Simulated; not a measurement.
## Property card for Cu₃Pt

Cu3Pt (Cu3Au type, Pm-3m), a = b = c = 3.6674 Å, α = β = γ = 90.00°.

Space group Pm-3m (No. 221), Cu3Au type; conventional cell a = 3.667 Å, b = 3.667 Å, c = 3.667 Å, α = 90.00°, β = 90.00°, γ = 90.00°.

Method: the unnamed program at the PBEsol level (PAW). Structure relaxed to zero pressure with the same functional. Other levels are named where they apply.

### Cell and energy

```json
{
  "volume_per_atom": "12.33 Å³",
  "density": "12.99 g/cm³",
  "Formation energy from the elements (no fitted shifts)": "-0.13 eV/atom"
}
```

### Electronic structure

```json
{
 "electronic_character": "metallic (no gap)",
 "Density of states at the Fermi level": "0.54 states/eV per atom (mean over ±0.08 eV)",
 "Gap with spin–orbit coupling": "none (metallic)"
}
```

### Mechanics

```json
{
  "Bulk modulus (Birch–Murnaghan fit)": "198 GPa",
  "Pressure derivative B′": "5.1",
  "Elastic constants (relaxed ions, GPa)": "C11 = 245, C12 = 175, C44 = 98.3",
  "mechanical_stability": "stable (all eigenvalues of C positive)",
  "hill_bulk_and_shear_moduli": "198 and 65.2 GPa",
  "Young's modulus": "176 GPa",
  "Poisson's ratio": "0.35",
  "debye_temperature_from_the_elastic_constants": "325 K"
}
```

### Phonons

```json
{
 "highest_zone_centre_frequency": "240 cm^-1",
 "zone_centre_stability": "no imaginary mode at Γ"
}
```

Measured values beside these (the calculation is for a static lattice, so differences also hold thermal and zero-point effects unless the basis says static lattice):

| quantity | measured | PBEsol | basis and source |
|---|---|---|---|
| ΔH_f (eV/atom) | -0.11 | -0.13 | room temperature; 298 K; as given in Amanda Wang, Ryan Kingsbury, Matthew McDermott et al., Scientific Reports (2021), doi:10.1038/s41598-021-94550-5 |

The first step of the workflow began from a Materials Project structure, measured or hypothetical; the Crystallography Open Database files this formula in space group No. 221, but the cells were not matched. Whether it is the stable phase at ambient conditions was not checked. The PBEsol relaxation kept the symmetry of its start. The run is not spin-polarised. As this level gives no gap, shear constants depend on the k-mesh and smearing (Fermi–Dirac, 0.1 eV here). As this level gives no gap, phonon frequencies hold no LO–TO term and depend on the k-mesh and smearing (Fermi–Dirac, 0.1 eV here). The references are the lowest solids computed at this level, not always the standard phases. Spin–orbit coupling is left out wherever it is not named.

Potentials: the later of the program's two PAW sets.
